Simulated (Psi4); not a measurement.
# HSE06/cc-pVTZ run of CO2 (carbon dioxide)

What is the vertical ionisation energy of CO2 (carbon dioxide) at HSE06/cc-pVTZ? 

The results are computed with Psi4 1.11.

**Experimental background.**

From NIST CCCBDB, for the gas: vertical ionisation energy 13.78 eV.

How close the calculation comes is told below.

## (1) The system as given

CO2: 3 atoms, total charge 0, spin state singlet. SMILES: `O=C=O`. Geometry: relaxed at PBE0-D4/def2-TZVP.

Bond lengths: O1–C2 1.157 Å, C2–O3 1.157 Å. Angles: O1–C2–O3 180.0°.

## (2) A single-point energy at HSE06/cc-pVTZ

Input file calc.in:

```
memory 2200 MB

molecule system {
  O      0.70226002    -2.06339196     0.16673054
  C      0.00022677     0.00009449     0.00013228
  O     -0.70250569     2.06329747    -0.16684392
  units au
  symmetry c1
}

set globals {
  basis cc-pVTZ
  puream true
  e_convergence 1e-09
  d_convergence 1e-08
  scf_type pk
  dft_radial_points 99
  dft_spherical_points 590
}

energy_value, wavefunction = energy("hse06", return_wfn=True)
oeprop(wavefunction, "QUADRUPOLE", "DIPOLE", "MAYER_INDICES", title="HSE06")
```

On the command line:

```bash
psi4 -n 1 calc.in calc.out
```

calc.out:

```text
[...]
  Running in c1 symmetry.
[...]
  Nuclear repulsion =   58.554711799711953
[...]
  Multiplicity = 1
[...]
  Nalpha       = 11
  Nbeta        = 11
[...]
    Number of basis functions: 90
[...]
   @RKS iter   1:  -188.35258567750995   -3.03378e-01   6.95430e-03 ADIIS/DIIS
[...]
   @RKS iter   9:  -188.47508677375333   -6.30962e-12   1.42404e-09 DIIS
[...]
    Orbital Energies [Eh]
    ---------------------
    Doubly Occupied:
       1A    -19.275026     2A    -19.274988     3A    -10.395700
       4A     -1.180226     5A     -1.138750     6A     -0.569969
       7A     -0.525779     8A     -0.523251     9A     -0.523251
      10A     -0.375431    11A     -0.375431
[...]
  @RKS Final Energy:  -188.47508677375333
   => Energetics <=
    Nuclear Repulsion Energy =             58.5547117997119528
    One-Electron Energy =                -373.2736877349868791
    Two-Electron Energy =                 143.5676170011951740
    DFT Exchange-Correlation Energy =     -17.3237278396736230
    Empirical Dispersion Energy =           0.0000000000000000
    VV10 Nonlocal Energy =                  0.0000000000000000
    Total Energy =                       -188.4750867737533326
[...]
 Multipole Moments:
 ------------------------------------------------------------------------------------
     Multipole            Electronic (a.u.)      Nuclear  (a.u.)        Total (a.u.)
 ------------------------------------------------------------------------------------
 L = 1.  Multiply by 2.5417464519 to convert [e a0] to [Debye]
 Dipole X            :          0.0002112           -0.0000006            0.0002107
 Dipole Y            :          0.0000896           -0.0000002            0.0000894
 Dipole Z            :         -0.0000000            0.0000000           -0.0000000
 Magnitude           :                                                    0.0002288
 L = 2.  Multiply by 1.3450342976 to convert [e a0^2] to [Debye ang]
 Quadrupole XX       :        -19.1038262            7.8920499          -11.2117763
 Quadrupole XY       :         24.2407559          -23.2619112            0.9788447
[...]
```

Run time: 32 s. Hardware: 1 thread of Intel Xeon at 2.50GHz (Skylake/Cascade Lake), shared host; peak memory 0.8 GiB.

## (3) The doublet cation: energy and gradient at UHSE06/cc-pVTZ

Input file co2.xyz:

```xyz
3
CO2
O      0.371620    -1.091900     0.088230
C      0.000120     0.000050     0.000070
O     -0.371750     1.091850    -0.088290
```

Input file co2.py:

```python
import psi4

psi4.set_memory('2200 MB')
psi4.set_num_threads(1)
psi4.set_output_file('co2.out', False)

with open('co2.xyz') as f:
    atoms = ''.join(f.readlines()[2:])
geom = psi4.geometry('1 2\n' + atoms + 'symmetry c1')

options = {'basis': 'cc-pVTZ', 'reference': 'uks', 'puream': True, 'e_convergence': 1e-09, 'd_convergence': 1e-08, 'scf_type': 'pk', 'dft_radial_points': 99, 'dft_spherical_points': 590, 'maxiter': 100}
psi4.set_options(options)

E, wfn = psi4.gradient('hse06', return_wfn=True)
psi4.oeprop(wfn, 'WIBERG_LOWDIN_INDICES', 'DIPOLE', 'MAYER_INDICES')
print('gradient / Eh bohr^-1')
print(E.np.round(6))
print(f'energy = {wfn.energy():.10f} Eh')
for k, v in sorted(psi4.core.scalar_variables().items()):
    print(f'{k:45s} {v:18.10f}')
```

On the command line:

```bash
python co2.py
```

co2.out:

```text
[...]
  Running in c1 symmetry.
[...]
  Nuclear repulsion =   58.554711849314685
[...]
  Multiplicity = 2
[...]
  Nalpha       = 11
  Nbeta        = 10
[...]
    Number of basis functions: 90
[...]
   @UKS iter   1:  -187.93771630570166    1.11491e-01   3.31051e-03 DIIS/ADIIS
[...]
   @UKS iter  11:  -187.97104181900028   -1.65983e-11   6.08718e-09 DIIS
[...]
   @S^2 Observed:                7.850085088E-01
[...]
    Orbital Energies [Eh]
    ---------------------
    Alpha Occupied:
       1A    -19.706982     2A    -19.706948     3A    -10.766546
       4A     -1.580189     5A     -1.547784     6A     -0.943762
       7A     -0.922469     8A     -0.903993     9A     -0.889546
      10A     -0.807780    11A     -0.757562
    Alpha Virtual:
      12A     -0.342031    13A     -0.323900    14A     -0.264053
      15A     -0.019538    16A     -0.006787    17A     -0.001601
      18A      0.031186    19A      0.228613    20A      0.245064
      21A      0.262226    22A      0.265608    23A      0.266591
      24A      0.274898    25A      0.450732    26A      0.468211
[...]
  @UKS Final Energy:  -187.97104181900028
   => Energetics <=
    Nuclear Repulsion Energy =             58.5547118493146854
    One-Electron Energy =                -364.8047379756969804
    Two-Electron Energy =                 135.2750156926705358
    DFT Exchange-Correlation Energy =     -16.9960313852885321
    Empirical Dispersion Energy =           0.0000000000000000
    VV10 Nonlocal Energy =                  0.0000000000000000
    Total Energy =                       -187.9710418190002770
[...]
  -Total Gradient:
     Atom            X                  Y                   Z
    ------   -----------------  -----------------  -----------------
       1       -0.008281762523     0.024372173319    -0.000000000002
       2        0.000021578777     0.000013448319    -0.000000000001
       3        0.008260200779    -0.024385617014     0.000000000002
[...]
 Multipole Moments:
 ------------------------------------------------------------------------------------
     Multipole            Electronic (a.u.)      Nuclear  (a.u.)        Total (a.u.)
 ------------------------------------------------------------------------------------
 L = 1.  Multiply by 2.5417464519 to convert [e a0] to [Debye]
 Dipole X            :          0.0002610           -0.0000006            0.0002605
 Dipole Y            :          0.0000799           -0.0000002            0.0000797
 Dipole Z            :          0.0000000           -0.0000000            0.0000000
 Magnitude           :                                                    0.0002724
[...]
```

Standard output:

```text
gradient / Eh bohr^-1
[[-8.2820e-03  2.4372e-02 -0.0000e+00]
 [ 2.2000e-05  1.3000e-05 -0.0000e+00]
 [ 8.2600e-03 -2.4386e-02  0.0000e+00]]
energy = -187.9710418190 Eh
CURRENT ENERGY                                   -187.9710418190
CURRENT REFERENCE ENERGY                         -187.9710418190
DD SOLVATION ENERGY                                 0.0000000000
DFT FUNCTIONAL TOTAL ENERGY                      -187.9710418190
DFT TOTAL ENERGY                                 -187.9710418190
DFT VV10 ENERGY                                     0.0000000000
DFT XC ENERGY                                     -16.9960313853
GRID ELECTRONS ALPHA                               10.9999999868
GRID ELECTRONS BETA                                 9.9999999864
GRID ELECTRONS TOTAL                               20.9999999732
NUCLEAR REPULSION ENERGY                           58.5547118493
ONE-ELECTRON ENERGY                              -364.8047379757
PCM POLARIZATION ENERGY                             0.0000000000
PE ENERGY                                           0.0000000000
SCF ITERATION ENERGY                             -187.9710418190
SCF ITERATIONS                                     11.0000000000
SCF TOTAL ENERGY                                 -187.9710418190
TWO-ELECTRON ENERGY                               135.2750156927
XC GRID RADIAL POINTS                              99.0000000000
XC GRID SPHERICAL POINTS                          590.0000000000
XC GRID TOTAL POINTS                           167856.0000000000
```

Run time: 73 s. Hardware: 1 thread of Intel Xeon at 2.50GHz (Skylake/Cascade Lake), shared host; peak memory 0.8 GiB.

## (4) Summary of results

Level: HSE06/cc-pVTZ.

| quantity | value |
| --- | --- |
| singlet CO2: total energy | -188.47509 Eh |
| singlet CO2: dipole moment | 0.00 D |
| singlet CO2: HOMO energy | -10.22 eV |
| singlet CO2: LUMO energy | 0.76 eV |
| singlet CO2: HOMO–LUMO gap | 10.98 eV |
| doublet cation: total energy | -187.97104 Eh |
| doublet cation: HOMO energy (highest over α and β) | -20.07 eV |
| doublet cation: LUMO energy (lowest over α and β) | -17.18 eV |
| doublet cation: ⟨S²⟩ | 0.785 |
| doublet cation: largest force on an atom | 1.324 eV/Å |
| vertical ionisation energy (to the doublet cation) | 13.716 eV |

In words: Removing an electron at fixed nuclei costs 13.72 eV (1323 kJ/mol). The negative HOMO energy of the first species, 10.22 eV, lies 3.50 eV below that difference. The measured vertical value is 13.78 eV (NIST CCCBDB): this level is 0.06 eV (0.5 %) too low.
